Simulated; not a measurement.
With LDA in a plane-wave PAW code, Al$_{4}$C$_{3}$ in the trigonal phase (R-3m; Al on 6c, Al on 6c, C on 6c, C on 3a) relaxes to a = 3.312 Å, c = 24.771 Å. C on 3a has 6 nearest neighbours from 2.15 Å (octahedral). Against the elements it lies at -0.14 eV/atom, with no fitted shifts.

It is gapped at this level: 1.31 eV (indirect). The valence maximum lies at Γ and the conduction minimum at L (3 equivalent valleys). Electrons at the band edge weigh 0.20, 0.44, 0.80 mₑ (principal values).

An equation-of-state fit gives a bulk modulus of 172 GPa.

Measured, for comparison: ΔH_f (eV/atom) -0.32 [room temperature; 298 K; as given in Amanda Wang, Ryan Kingsbury, Matthew McDermott et al., Scientific Reports (2021), doi:10.1038/s41598-021-94550-5] against -0.14. The calculation is for a static lattice.

The first step of the workflow began from a Materials Project structure, measured or hypothetical; the Crystallography Open Database files this formula in space group No. 166, but the cells were not matched. Its standing as an ambient phase is unchecked. The cell was relaxed with LDA under the symmetry of its start; its stability against distortions is not shown here. The references are the lowest solids computed at this level, not always the standard phases.

Potentials: the later of the program's two PAW sets.
